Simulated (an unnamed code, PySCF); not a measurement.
Molecule: methylamine, CH5N, net charge 0, singlet state. SMILES: CN
Coordinates optimised at B3LYP-D3(BJ)/def2-TZVP (unnamed code):
```
C
H 1 1.0912
H 1 1.0912 2 107.19
H 1 1.0988 2 107.88 3 -115.94
N 1 1.4624 2 109.21 3 118.20
H 5 1.0129 1 110.75 2 -179.27
H 5 1.0129 6 106.88 1 120.72
```
Charge 0, spin multiplicity 1.

HF/6-31G* beside other levels, property by property. Terms: spin-orbit terms left out; atomisation electronic, to ground-state atoms; no dispersion term unless named; frozen cores in correlated levels; non-relativistic; each state is the SCF solution reached for its charge and spin; six Cartesian d functions in 6-31G* and its kin unless marked 5d; UHF or UKS for open shells. CBS marks a two-point X^-3 extrapolation of the correlation energy; Hartree-Fock from the larger set. The bracket is a focal-point correction in the basis named. Ab initio and DFT rows: single points at B3LYP-D3(BJ) geometries (unnamed code), with unscaled harmonic terms from B3LYP/6-31G* at its own minima, enthalpies of formation by atomisation with measured atoms. Sets without +, aug- or the D of def2-TZVPD hold no diffuse functions, which anions need.

Measured values: Active Thermochemical Tables 1.112 (ions: stationary electron), as tabulated in the package chemicals; Active Thermochemical Tables 1.112 (ions: stationary electron), as tabulated in the package chemicals; G2/97 table in ASE (Curtiss et al.), the entry of H2N doubted and unchecked; they hold spin-orbit and core effects, anharmonicity. Coupled cluster (unnamed code) is a level with limits of its own, used here on species with T1 under 0.025 (0.045 for open shells) and stable references: RI-MP2/CBS(aug-cc-pVTZ,aug-cc-pVQZ)+[CCSD(T)-MP2]/aug-cc-pVTZ.

```
property                                                                          HF/6-31G* (unnamed code)  M06-2X/6-31G* (5d) (PySCF)  MP2/6-31G* (unnamed code)  PBE0/def2-TZVPD (unnamed code)        to compare with
--------------------------------------------------------------------------------  ------------------  --------------------------  -------------------  ------------------------  ---------------------
deprotonation enthalpy (H-N bond) at 298 K, to C[NH-] + H+ (kcal/mol)                          425.2                       419.0                421.6                     403.8  402.1 coupled cluster
C-N bond dissociation enthalpy at 298 K, to [CH3] (CH3) + [NH2] (NH2) (kcal/mol)                50.9                        89.1                 84.5                      82.3          85.1 measured
atomisation energy (kcal/mol)                                                                  409.1                       575.2                517.9                     580.0  582.4 coupled cluster
vertical ionisation energy to the doublet (eV)                                                  8.27                        9.55                 9.27                      9.53   9.80 coupled cluster
proton affinity at N (heteroatom site), enthalpy at 298 K, to C[NH3+] (kcal/mol)               219.9                       216.4                218.8                     215.2         215.0 measured
C-H bond dissociation enthalpy at 298 K, to [CH2]N (CH4N) + H atom (kcal/mol)                   71.4                        94.1                 85.6                      88.0   93.4 coupled cluster
H-N bond dissociation enthalpy at 298 K, to C[NH] (CH4N) + H atom (kcal/mol)                    67.0                        96.9                 89.2                      94.7  100.0 coupled cluster
enthalpy of formation at 298 K (kcal/mol)                                                      168.4                         2.2                 59.6                      -2.6          -5.0 measured
```

As the rows show:
- deprotonation enthalpy (H-N bond) at 298 K, to C[NH-] + H+: HF/6-31G* lies 23.1 kcal/mol above coupled cluster.
- C-N bond dissociation enthalpy at 298 K, to [CH3] (CH3) + [NH2] (NH2): HF/6-31G* lies 34.2 kcal/mol below the measured value.
- atomisation energy: HF/6-31G* lies 173.3 kcal/mol below coupled cluster.
- vertical ionisation energy to the doublet: HF/6-31G* lies 1.53 eV below coupled cluster.
- proton affinity at N (heteroatom site), enthalpy at 298 K, to C[NH3+]: HF/6-31G* lies 4.9 kcal/mol above the measured value.
- C-H bond dissociation enthalpy at 298 K, to [CH2]N (CH4N) + H atom: HF/6-31G* lies 22.0 kcal/mol below coupled cluster.
- H-N bond dissociation enthalpy at 298 K, to C[NH] (CH4N) + H atom: HF/6-31G* lies 33.0 kcal/mol below coupled cluster.
- enthalpy of formation at 298 K: HF/6-31G* lies 173.4 kcal/mol above the measured value.

The properties are those with a value to compare with, at most eight drawn at random. No case is left out for the size of its miss. Left out are saddle points of the reference geometry, anions that the best level run finds unbound, excited spin states, species near biochemistry, cases with under five habitual levels, runs that failed or whose electronic state is in doubt, and table entries that another table contradicts.
